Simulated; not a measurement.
# MgNaH (singlet): PBE0, B3LYP, wB97M-V over a scan of the scale of all distances, cc-pVTZ

How well do these functionals follow the top wave-function level for MgNaH (singlet) over a scan of the scale of all distances?

Computed with an electronic-structure code, Gaussian basis. Level: cc-pVTZ, all electrons in the functionals.

Plan: PBE0, B3LYP, wB97M-V, at 0.877; 1.000; 1.119; 1.282; 1.483; 1.736; 2.013; 2.436.

29 further runs of the same task are left out: 16 for a known fault of the program, 12 that didn't finish, 1 set aside as unsound or not needed.

## 1. The geometry

The geometry derives from a PBE0/def2-TZVP stationary point (not a proven minimum). All distances are scaled together.

3 atoms, charge 0, spin multiplicity 1.

Atoms are counted from 1 here; the program's logs count them from 0.

Bond lengths: Na1–Mg2 3.016 Å, Mg2–H3 1.747 Å. Angles: Na1–Mg2–H3 180.0°.

No dispersion term is added; wB97M-V holds VV10 nonlocal correlation. B3LYP takes the VWN-RPA correlation.

The geometry shown and the zero of energy belong to the point 1.000. The yardstick, FCI, and other wave-function levels (R restricted, U unrestricted, valence and pair active spaces) come from earlier runs.

## 2. PBE0, 0.877

in.yaml reads:

```yaml
crystal:
  periodic: [false, false, false]
  atoms:
    - {symbol: Na, position_ang: [0.000000, 0.000000, 2.274236]}
    - {symbol: Mg, position_ang: [0.000000, 0.000000, -0.370883]}
    - {symbol: H, position_ang: [0.000000, 0.000000, -1.903353]}
basis:
  gaussian: {orbitals: cc-pVTZ}
magnetization: {spin_polarized: true, initial_magnetization: 0}
hamiltonian: {xc: {name: PBE0}}
output: {forces: true, orbitals: {seedname: orbitals}}
```

Run with:

```bash
> dft run in.yaml --threads 1 --pin off --events-out ev --progress --plain --max-ram 2393MiB
```

Output (excerpt; [...] marks lines left out):

```text
Functional definition: PBE0
  name "PBE0"
  cite "Adamo & Barone, J. Chem. Phys. 110, 6158 (1999) doi:10.1063/1.478522"
  cite "Perdew, Burke & Ernzerhof, Phys. Rev. Lett. 77, 3865 (1996) doi:10.1103/PhysRevLett.77.3865"
  parent pbe
[...]
615 factors; their error is unknown
[...]
mean field -9870.35221102 eV, -362.7287533900 hartree, gradient 3.5e-5 eV, S^2 0.000000; 2 other end points of the search recorded, 0 dependent functions left out
[...]
reference -9870.35225084 eV, -362.7287548534 hartree; 12, 12 occupied and 70, 70 virtual orbitals, 615 factors
Total energy: -9870.35225084 eV, -362.7287548534 hartree
Atom 0 at     0.000000     0.000000     2.274236 Å, force    -0.000000     0.000000     1.091314 eV/Å
Atom 1 at     0.000000     0.000000    -0.370883 Å, force     0.000000    -0.000000     1.504585 eV/Å
Atom 2 at     0.000000     0.000000    -1.903353 Å, force    -0.000000     0.000000    -2.595899 eV/Å
Dipole moment:    -0.000000     0.000000     0.989750 e Å
```

Wall time 3.6 s (1 thread of Arm Neoverse V2, shared host).

From the report: ⟨S²⟩ of the determinant 0.000 (pure singlet: 0.00).

## 3. PBE0, 1.000

in.yaml reads:

```yaml
crystal:
  periodic: [false, false, false]
  atoms:
    - {symbol: Na, position_ang: [0.000000, 0.000000, 2.593200]}
    - {symbol: Mg, position_ang: [0.000000, 0.000000, -0.422900]}
    - {symbol: H, position_ang: [0.000000, 0.000000, -2.170300]}
basis:
  gaussian: {orbitals: cc-pVTZ}
hamiltonian: {xc: {name: PBE0}}
output: {forces: true, orbitals: {seedname: orbitals}}
```

The command is unchanged.

Output (excerpt; [...] marks lines left out):

```text
Functional definition: PBE0
  name "PBE0"
  cite "Adamo & Barone, J. Chem. Phys. 110, 6158 (1999) doi:10.1063/1.478522"
  cite "Perdew, Burke & Ernzerhof, Phys. Rev. Lett. 77, 3865 (1996) doi:10.1103/PhysRevLett.77.3865"
  parent pbe
[...]
615 factors; their error is unknown
[...]
mean field -9870.77449812 eV, -362.7442721546 hartree, gradient 1.6e-5 eV, S^2 0.000000; 0 other end points of the search recorded, 0 dependent functions left out
[...]
reference -9870.77453831 eV, -362.7442736314 hartree; 12, 12 occupied and 70, 70 virtual orbitals, 615 factors
Total energy: -9870.77453831 eV, -362.7442736314 hartree
Atom 0 at     0.000000     0.000000     2.593200 Å, force    -0.000000    -0.000000    -0.004665 eV/Å
Atom 1 at     0.000000     0.000000    -0.422900 Å, force     0.000000     0.000000     0.017961 eV/Å
Atom 2 at     0.000000     0.000000    -2.170300 Å, force    -0.000000    -0.000000    -0.013296 eV/Å
Dipole moment:     0.000000    -0.000000     1.235321 e Å
```

It took 1.6 s on 1 thread of Arm Neoverse V2, shared host.

Orbitals, density, ELF and potential are computed afterwards from the orbital file.

Frontier orbitals at PBE0/cc-pVTZ, with the share of their density that lies nearest to each atom:

```csv
orbital,energy (eV),lies on
HOMO-1,-7.09,H3 67 %; Mg2 32 %
HOMO,-4.41,Mg2 43 %; Na1 42 %; H3 15 %
LUMO,-1.35,Na1 77 %; Mg2 18 %
```

ELF in a plane through or near 3 of the atoms.

Ten even steps from '0' (0.00) to '9' (1.00):
```
0000000000000024555421000000
0000000000000267888754210000
0000001331001489999865320000
0000026774212599999632221000
0000148986312499998411111000
0000489998611279996100001100
0000799999700038972011000100
0002999999603204950265100100
0003999999528711930688400110
0004999999546721930757510010
0004999999544721930746510010
0003999999528711930688400110
0002999999603304951255100100
0000799999700038972011000100
0000489998611279996100001100
0000148986312599999411111000
0000026774212599999632221000
0000001221001489999865320000
0000000000000267888764210000
0000000000000024565421000000
```
The map spans 10.4 Å across and 5.2 Å up, centred on the molecule. Atoms in the plane (x, y in Å): Na1 (2.6, 0.0), Mg2 (-0.4, 0.0), H3 (-2.2, 0.0).

On the surface of density 0.002 e/bohr³ the electrostatic potential runs from -1.80 to 4.54 V.

## 4. PBE0, 1.119

in.yaml reads:

```yaml
crystal:
  periodic: [false, false, false]
  atoms:
    - {symbol: Na, position_ang: [0.000000, 0.000000, -2.901791]}
    - {symbol: Mg, position_ang: [0.000000, 0.000000, 0.473225]}
    - {symbol: H, position_ang: [0.000000, 0.000000, 2.428566]}
basis:
  gaussian: {orbitals: cc-pVTZ}
magnetization: {spin_polarized: true, initial_magnetization: 0}
hamiltonian: {xc: {name: PBE0}}
output: {orbitals: {seedname: orbitals}}
```

The command is unchanged.

Output (excerpt; [...] marks lines left out):

```text
Functional definition: PBE0
  name "PBE0"
  cite "Adamo & Barone, J. Chem. Phys. 110, 6158 (1999) doi:10.1063/1.478522"
  cite "Perdew, Burke & Ernzerhof, Phys. Rev. Lett. 77, 3865 (1996) doi:10.1103/PhysRevLett.77.3865"
  parent pbe
[...]
615 factors; their error is unknown
[...]
mean field -9870.54348860 eV, -362.7357827113 hartree, gradient 1.8e-5 eV, S^2 0.000000; 2 other end points of the search recorded, 0 dependent functions left out
reference -9870.54352851 eV, -362.7357841780 hartree; 12, 12 occupied and 70, 70 virtual orbitals, 615 factors
Total energy: -9870.54352851 eV, -362.7357841780 hartree
```

It took 2.8 s on 1 thread of Arm Neoverse V2, shared host.

From the report: ⟨S²⟩ of the determinant 0.000 (pure singlet: 0.00).

From 1.000: +5.3 kcal/mol.

## 5. PBE0, 1.282

in.yaml reads:

```yaml
crystal:
  periodic: [false, false, false]
  atoms:
    - {symbol: Na, position_ang: [0.000000, 0.000000, 3.324482]}
    - {symbol: Mg, position_ang: [0.000000, 0.000000, -0.542158]}
    - {symbol: H, position_ang: [0.000000, 0.000000, -2.782325]}
basis:
  gaussian: {orbitals: cc-pVTZ}
magnetization: {spin_polarized: true, initial_magnetization: 0}
hamiltonian: {xc: {name: PBE0}}
output: {orbitals: {seedname: orbitals}}
```

The command is unchanged.

Output (excerpt; [...] marks lines left out):

```text
Functional definition: PBE0
  name "PBE0"
  cite "Adamo & Barone, J. Chem. Phys. 110, 6158 (1999) doi:10.1063/1.478522"
  cite "Perdew, Burke & Ernzerhof, Phys. Rev. Lett. 77, 3865 (1996) doi:10.1103/PhysRevLett.77.3865"
  parent pbe
[...]
615 factors; their error is unknown
[...]
mean field -9869.83476858 eV, -362.7097377312 hartree, gradient 1.7e-6 eV, S^2 0.000000; 2 other end points of the search recorded, 0 dependent functions left out
reference -9869.83480820 eV, -362.7097391872 hartree; 12, 12 occupied and 70, 70 virtual orbitals, 615 factors
Total energy: -9869.83480820 eV, -362.7097391872 hartree
```

It took 6 s on 1 thread of Arm Neoverse V2, shared host.

From the report: ⟨S²⟩ of the determinant 0.000 (pure singlet: 0.00).

From 1.000: +21.7 kcal/mol.

## 6. PBE0, 1.483

in.yaml reads:

```yaml
crystal:
  periodic: [false, false, false]
  atoms:
    - {symbol: Na, position_ang: [0.000000, 0.000000, 3.845716]}
    - {symbol: Mg, position_ang: [0.000000, 0.000000, -0.627161]}
    - {symbol: H, position_ang: [0.000000, 0.000000, -3.218555]}
basis:
  gaussian: {orbitals: cc-pVTZ}
magnetization: {spin_polarized: true, initial_magnetization: 0}
hamiltonian: {xc: {name: PBE0}}
output: {orbitals: {seedname: orbitals}}
```

Same command.

Output (excerpt; [...] marks lines left out):

```text
Functional definition: PBE0
  name "PBE0"
  cite "Adamo & Barone, J. Chem. Phys. 110, 6158 (1999) doi:10.1063/1.478522"
  cite "Perdew, Burke & Ernzerhof, Phys. Rev. Lett. 77, 3865 (1996) doi:10.1103/PhysRevLett.77.3865"
  parent pbe
[...]
615 factors; their error is unknown
[...]
mean field -9868.97784305 eV, -362.6782462987 hartree, gradient 1.5e-5 eV, S^2 0.590196; 5 other end points of the search recorded, 0 dependent functions left out
reference -9868.97788491 eV, -362.6782478371 hartree; 12, 12 occupied and 70, 70 virtual orbitals, 615 factors
Total energy: -9868.97788491 eV, -362.6782478371 hartree
```

Wall time 9 s (1 thread of Arm Neoverse V2, shared host).

From the report: ⟨S²⟩ of the determinant 0.590 (pure singlet: 0.00). The determinant is far from a pure spin state, so its energy mixes those of several spin states (harmless only where they are near-degenerate, as at dissociation).

From 1.000: +41.4 kcal/mol.

## 7. PBE0, 1.736

in.yaml reads:

```yaml
crystal:
  periodic: [false, false, false]
  atoms:
    - {symbol: Na, position_ang: [0.000000, 0.000000, 4.501795]}
    - {symbol: Mg, position_ang: [0.000000, 0.000000, -0.734154]}
    - {symbol: H, position_ang: [0.000000, 0.000000, -3.767641]}
basis:
  gaussian: {orbitals: cc-pVTZ}
magnetization: {spin_polarized: true, initial_magnetization: 0}
hamiltonian: {xc: {name: PBE0}}
output: {orbitals: {seedname: orbitals}}
```

The command is unchanged.

Output (excerpt; [...] marks lines left out):

```text
Functional definition: PBE0
  name "PBE0"
  cite "Adamo & Barone, J. Chem. Phys. 110, 6158 (1999) doi:10.1063/1.478522"
  cite "Perdew, Burke & Ernzerhof, Phys. Rev. Lett. 77, 3865 (1996) doi:10.1103/PhysRevLett.77.3865"
  parent pbe
[...]
615 factors; their error is unknown
[...]
mean field -9868.40878123 eV, -362.6573336626 hartree, gradient 1.4e-5 eV, S^2 0.941748; 4 other end points of the search recorded, 0 dependent functions left out
reference -9868.40882369 eV, -362.6573352230 hartree; 12, 12 occupied and 70, 70 virtual orbitals, 615 factors
Total energy: -9868.40882369 eV, -362.6573352230 hartree
```

It took 9.5 s on 1 thread of Arm Neoverse V2, shared host.

From the report: ⟨S²⟩ of the determinant 0.942 (pure singlet: 0.00). The determinant is far from a pure spin state, so its energy mixes those of several spin states (harmless only where they are near-degenerate, as at dissociation).

From 1.000: +54.6 kcal/mol.

## 8. PBE0, 2.013

in.yaml reads:

```yaml
crystal:
  periodic: [false, false, false]
  atoms:
    - {symbol: Na, position_ang: [0.000000, 0.000000, 5.220112]}
    - {symbol: Mg, position_ang: [0.000000, 0.000000, -0.851298]}
    - {symbol: H, position_ang: [0.000000, 0.000000, -4.368814]}
basis:
  gaussian: {orbitals: cc-pVTZ}
magnetization: {spin_polarized: true, initial_magnetization: 0}
hamiltonian: {xc: {name: PBE0}}
output: {forces: true, orbitals: {seedname: orbitals}}
```

The command is unchanged.

Output (excerpt; [...] marks lines left out):

```text
Functional definition: PBE0
  name "PBE0"
  cite "Adamo & Barone, J. Chem. Phys. 110, 6158 (1999) doi:10.1063/1.478522"
  cite "Perdew, Burke & Ernzerhof, Phys. Rev. Lett. 77, 3865 (1996) doi:10.1103/PhysRevLett.77.3865"
  parent pbe
[...]
615 factors; their error is unknown
[...]
mean field -9868.21950237 eV, -362.6503777926 hartree, gradient 1.1e-5 eV, S^2 1.005940; 6 other end points of the search recorded, 0 dependent functions left out
[...]
reference -9868.21954455 eV, -362.6503793428 hartree; 12, 12 occupied and 70, 70 virtual orbitals, 615 factors
Total energy: -9868.21954455 eV, -362.6503793428 hartree
Atom 0 at     0.000000     0.000000     5.220112 Å, force    -0.000000    -0.000000    -0.022290 eV/Å
Atom 1 at     0.000000     0.000000    -0.851298 Å, force     0.000000     0.000000    -0.077845 eV/Å
Atom 2 at     0.000000     0.000000    -4.368814 Å, force    -0.000000     0.000000     0.100136 eV/Å
Dipole moment:     0.000000    -0.000000     0.141280 e Å
```

Wall time 8 s (1 thread of Arm Neoverse V2, shared host).

From the report: ⟨S²⟩ of the determinant 1.006 (pure singlet: 0.00). The determinant is far from a pure spin state, so its energy mixes those of several spin states (harmless only where they are near-degenerate, as at dissociation).

From 1.000: +58.9 kcal/mol.

## 9. PBE0, 2.436

in.yaml reads:

```yaml
crystal:
  periodic: [false, false, false]
  atoms:
    - {symbol: Na, position_ang: [0.000000, 0.000000, 6.317035]}
    - {symbol: Mg, position_ang: [0.000000, 0.000000, -1.030184]}
    - {symbol: H, position_ang: [0.000000, 0.000000, -5.286851]}
basis:
  gaussian: {orbitals: cc-pVTZ}
magnetization: {spin_polarized: true, initial_magnetization: 0}
hamiltonian: {xc: {name: PBE0}}
output: {forces: true, orbitals: {seedname: orbitals}}
```

The command is unchanged.

Output (excerpt; [...] marks lines left out):

```text
Functional definition: PBE0
  name "PBE0"
  cite "Adamo & Barone, J. Chem. Phys. 110, 6158 (1999) doi:10.1063/1.478522"
  cite "Perdew, Burke & Ernzerhof, Phys. Rev. Lett. 77, 3865 (1996) doi:10.1103/PhysRevLett.77.3865"
  parent pbe
[...]
615 factors; their error is unknown
[...]
mean field -9868.18486467 eV, -362.6491048806 hartree, gradient 1.7e-5 eV, S^2 1.000328; 5 other end points of the search recorded, 0 dependent functions left out
[...]
reference -9868.18490998 eV, -362.6491065458 hartree; 12, 12 occupied and 70, 70 virtual orbitals, 615 factors
Total energy: -9868.18490998 eV, -362.6491065458 hartree
Atom 0 at     0.000000     0.000000     6.317035 Å, force    -0.000000    -0.000000    -0.002609 eV/Å
Atom 1 at     0.000000     0.000000    -1.030184 Å, force     0.000000     0.000000    -0.004417 eV/Å
Atom 2 at     0.000000     0.000000    -5.286851 Å, force    -0.000000    -0.000000     0.007027 eV/Å
Dipole moment:    -0.000000     0.000000     0.006219 e Å
```

Run time: 5.5 s. Hardware: 1 thread of Arm Neoverse V2, shared host.

From the report: ⟨S²⟩ of the determinant 1.000 (pure singlet: 0.00). The determinant is far from a pure spin state, so its energy mixes those of several spin states (harmless only where they are near-degenerate, as at dissociation).

From 1.000: +59.7 kcal/mol.

The fields below are evaluated on a grid from the run's orbitals.

Frontier orbitals at PBE0/cc-pVTZ (alpha spin), with the share of their density that lies nearest to each atom:

```csv
orbital,energy (eV),lies on
HOMO,-5.42,Mg2 98 %
LUMO,-0.97,Na1 79 %; Mg2 19 %
```

ELF in a plane through or near 3 of the atoms.

Ten even steps from '0' (0.00) to '9' (1.00):
```
0000000000145410000001454100
0000000000589840000004787410
0000000002899982000027888730
0000043004999995000048746860
0000165004999996000058524870
0000699106986998000176101681
0001999406941499000283010383
0004999606802099100381062184
0006999707618199200480386075
0007999807537299200480447075
0007999807536299200480537075
0006999707618199200480386075
0004999606813199100381052184
0001999406941499000283010383
0000699106986998000176100681
0000175005999996000058524870
0000043004999995000048746860
0000000002899982000027888730
0000000000589840000004787410
0000000000146400000001454100
```
The map spans 17.8 Å across and 5.2 Å up, centred on the molecule. Atoms in the plane (x, y in Å): Na1 (6.3, 0.0), Mg2 (-1.0, 0.0), H3 (-5.3, 0.0).

On the surface of density 0.002 e/bohr³ the electrostatic potential runs from 0.22 to 1.66 V.

The spin density lies nearest to H3 51 %; Na1 48 % (beta excess).

## 10. B3LYP, 0.877

in.yaml reads:

```yaml
crystal:
  periodic: [false, false, false]
  atoms:
    - {symbol: Na, position_ang: [0.000000, 0.000000, 2.274236]}
    - {symbol: Mg, position_ang: [0.000000, 0.000000, -0.370883]}
    - {symbol: H, position_ang: [0.000000, 0.000000, -1.903353]}
basis:
  gaussian: {orbitals: cc-pVTZ}
magnetization: {spin_polarized: true, initial_magnetization: 0}
hamiltonian: {xc: {name: B3LYP}}
```

The command is unchanged.

Output (excerpt; [...] marks lines left out):

```text
Functional definition: B3LYP
  name "B3LYP"
  cite "Stephens, Devlin, Chabalowski & Frisch, J. Phys. Chem. 98, 11623 (1994) doi:10.1021/j100096a001"
  cite "Becke, Phys. Rev. A 38, 3098 (1988) doi:10.1103/PhysRevA.38.3098"
  cite "Lee, Yang & Parr, Phys. Rev. B 37, 785 (1988) doi:10.1103/PhysRevB.37.785"
  cite "Vosko, Wilk & Nusair, Can. J. Phys. 58, 1200 (1980) doi:10.1139/p80-159"
[...]
598 factors; their error is unknown
[...]
mean field -9877.16617172 eV, -362.9791618269 hartree, gradient 3.6e-5 eV, S^2 0.000000; 1 other end points of the search recorded, 0 dependent functions left out
reference -9877.16639812 eV, -362.9791701472 hartree; 12, 12 occupied and 70, 70 virtual orbitals, 598 factors
Total energy: -9877.16639812 eV, -362.9791701472 hartree
```

Wall time 3.3 s (1 thread of Arm Neoverse V2, shared host).

From the report: ⟨S²⟩ of the determinant 0.000 (pure singlet: 0.00).

## 11. B3LYP, 1.000

in.yaml reads:

```yaml
crystal:
  periodic: [false, false, false]
  atoms:
    - {symbol: Na, position_ang: [0.000000, 0.000000, 2.593200]}
    - {symbol: Mg, position_ang: [0.000000, 0.000000, -0.422900]}
    - {symbol: H, position_ang: [0.000000, 0.000000, -2.170300]}
basis:
  gaussian: {orbitals: cc-pVTZ}
hamiltonian: {xc: {name: B3LYP}}
```

The command is unchanged.

Output (excerpt; [...] marks lines left out):

```text
Functional definition: B3LYP
  name "B3LYP"
  cite "Stephens, Devlin, Chabalowski & Frisch, J. Phys. Chem. 98, 11623 (1994) doi:10.1021/j100096a001"
  cite "Becke, Phys. Rev. A 38, 3098 (1988) doi:10.1103/PhysRevA.38.3098"
  cite "Lee, Yang & Parr, Phys. Rev. B 37, 785 (1988) doi:10.1103/PhysRevB.37.785"
  cite "Vosko, Wilk & Nusair, Can. J. Phys. 58, 1200 (1980) doi:10.1139/p80-159"
[...]
598 factors; their error is unknown
[...]
mean field -9877.55248443 eV, -362.9933585573 hartree, gradient 3.2e-5 eV, S^2 0.000000; 0 other end points of the search recorded, 0 dependent functions left out
reference -9877.55271601 eV, -362.9933670676 hartree; 12, 12 occupied and 70, 70 virtual orbitals, 598 factors
Total energy: -9877.55271601 eV, -362.9933670676 hartree
```

Wall time 1.7 s (1 thread of Arm Neoverse V2, shared host).

## 12. B3LYP, 1.119

in.yaml reads:

```yaml
crystal:
  periodic: [false, false, false]
  atoms:
    - {symbol: Na, position_ang: [0.000000, 0.000000, -2.901791]}
    - {symbol: Mg, position_ang: [0.000000, 0.000000, 0.473225]}
    - {symbol: H, position_ang: [0.000000, 0.000000, 2.428566]}
basis:
  gaussian: {orbitals: cc-pVTZ}
magnetization: {spin_polarized: true, initial_magnetization: 0}
hamiltonian: {xc: {name: B3LYP}}
```

Launched as before.

Output (excerpt; [...] marks lines left out):

```text
Functional definition: B3LYP
  name "B3LYP"
  cite "Stephens, Devlin, Chabalowski & Frisch, J. Phys. Chem. 98, 11623 (1994) doi:10.1021/j100096a001"
  cite "Becke, Phys. Rev. A 38, 3098 (1988) doi:10.1103/PhysRevA.38.3098"
  cite "Lee, Yang & Parr, Phys. Rev. B 37, 785 (1988) doi:10.1103/PhysRevB.37.785"
  cite "Vosko, Wilk & Nusair, Can. J. Phys. 58, 1200 (1980) doi:10.1139/p80-159"
[...]
598 factors; their error is unknown
[...]
mean field -9877.30804676 eV, -362.9843756385 hartree, gradient 2.0e-5 eV, S^2 0.000000; 1 other end points of the search recorded, 0 dependent functions left out
reference -9877.30828206 eV, -362.9843842855 hartree; 12, 12 occupied and 70, 70 virtual orbitals, 598 factors
Total energy: -9877.30828206 eV, -362.9843842855 hartree
```

It took 3.5 s on 1 thread of Arm Neoverse V2, shared host.

From the report: ⟨S²⟩ of the determinant 0.000 (pure singlet: 0.00).

From 1.000: +5.6 kcal/mol.

## 13. B3LYP, 1.282

in.yaml reads:

```yaml
crystal:
  periodic: [false, false, false]
  atoms:
    - {symbol: Na, position_ang: [0.000000, 0.000000, 3.324482]}
    - {symbol: Mg, position_ang: [0.000000, 0.000000, -0.542158]}
    - {symbol: H, position_ang: [0.000000, 0.000000, -2.782325]}
basis:
  gaussian: {orbitals: cc-pVTZ}
magnetization: {spin_polarized: true, initial_magnetization: 0}
hamiltonian: {xc: {name: B3LYP}}
```

Launched as before.

Output (excerpt; [...] marks lines left out):

```text
Functional definition: B3LYP
  name "B3LYP"
  cite "Stephens, Devlin, Chabalowski & Frisch, J. Phys. Chem. 98, 11623 (1994) doi:10.1021/j100096a001"
  cite "Becke, Phys. Rev. A 38, 3098 (1988) doi:10.1103/PhysRevA.38.3098"
  cite "Lee, Yang & Parr, Phys. Rev. B 37, 785 (1988) doi:10.1103/PhysRevB.37.785"
  cite "Vosko, Wilk & Nusair, Can. J. Phys. 58, 1200 (1980) doi:10.1139/p80-159"
[...]
598 factors; their error is unknown
[...]
mean field -9876.61091728 eV, -362.9587566027 hartree, gradient 4.5e-6 eV, S^2 0.000000; 1 other end points of the search recorded, 0 dependent functions left out
reference -9876.61115801 eV, -362.9587654493 hartree; 12, 12 occupied and 70, 70 virtual orbitals, 598 factors
Total energy: -9876.61115801 eV, -362.9587654493 hartree
```

Run time: 6.5 s. Hardware: 1 thread of Arm Neoverse V2, shared host.

From the report: ⟨S²⟩ of the determinant 0.000 (pure singlet: 0.00).

From 1.000: +21.7 kcal/mol.

(Part 1 of 3 ends here.)
